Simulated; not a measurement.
For 1T (CdI2-type) HfSe2, PBE (plane waves, PAW) gives:

lattice parameter a: 3.773 Å
lattice parameter c: 7.023 Å
bulk modulus: 2.69 GPa
cohesive energy: 5.23 eV/atom
enthalpy of formation: -1.341 eV/atom

Problem. What does r²SCAN (PAW) give for the same quantities?

Solution. 
- lattice constant a: 3.773 Å (is nearly the same)
- lattice parameter c: 6.459 Å (drops by 8.0 %)
- bulk modulus: 15.0 GPa (goes up by 460 %)
- cohesive energy: 5.36 eV/atom (grows by 0.13 eV/atom)
- formation enthalpy: -1.554 eV/atom (moves by -0.213 eV/atom)

For comparison: lattice constant a 3.748 Å (measured, temperature not stated, no zero-point or thermal correction; as tabulated in Björkman (2014), arXiv:1406.2436); lattice parameter c 6.153 Å (measured, temperature not stated, zero-point anharmonic expansion removed (computed with revB86b-DF2); no thermal correction; as tabulated in Björkman (2014), arXiv:1406.2436).

Changes are worked out from the printed values.

Unless a cell is named, each level is at its own relaxed cell (PBE 28.86, r²SCAN 26.54 Å³/atom).

Levels without +SOC leave out spin–orbit coupling, which shifts energies and cells of such heavy elements.

Caveats: an element that serves as reference has a cell well above its measured volume (PBE, r²SCAN); for a layered or molecular solid the relaxed cell lies over 5 % above the published volume, where the minimum can be shallow (PBE, r²SCAN); the cell comes from a level without a dispersion term, which matters for the spacing of layers, chains or molecules (PBE, r²SCAN). The program's density-functional and Hartree–Fock values are scalar-relativistic unless marked +SOC, with PAW data made under PBE.
